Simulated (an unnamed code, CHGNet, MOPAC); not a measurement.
**How well does each level of theory give the lattice parameter a of spinel CdIn₂S₄?**

Reference value: 10.838 Å (measured, temperature not stated, no zero-point or thermal correction; as tabulated in Krasnenko and Brik (2014), arXiv:1310.3228).

```tsv
level (code)	value (Å)	difference (%)
PM7 semi-empirical Hartree-Fock (MOPAC)	10.762	-0.70
CHGNet-r²SCAN	10.935	+0.89
LDA (unnamed code)	10.745	-0.86
PBE (unnamed code)	11.016	+1.64
PBE-D3(BJ) (unnamed code)	10.890	+0.48
PBE-D4 (unnamed code)	10.886	+0.44
rVV10 (unnamed code)	11.051	+1.97
r²SCAN (unnamed code)	10.917	+0.73
HSE06 (unnamed code)	10.907	+0.64
```

The reference's temperature isn't stated, so close values are not ranked against it. Off by more than 1.25 %, or 1.75 % on the side where a correction would as a rule narrow the miss (bounds picked here): rVV10 (+1.97 %), PBE (+1.64 %).

The reference isn't brought to a static lattice, while the calculations are for one, so the differences are not the levels' errors alone. A static lattice is as a rule a little smaller than the measured one.  PM7 semi-empirical Hartree-Fock (MOPAC): the method was fitted mainly to molecules. PM7 semi-empirical Hartree-Fock (MOPAC): the run uses a supercell at the zone centre in place of a k mesh. Cutoffs and k meshes differ between the levels. The unnamed code's density-functional and Hartree–Fock values are scalar-relativistic unless marked +SOC, with PAW data made under PBE.

Machine-learned potentials (CHGNet-r²SCAN) are trained on DFT data: a solid inside that data is no test of them.

Differences are worked out from the printed values.

The unnamed code is a quantum-chemistry and plane-wave program.
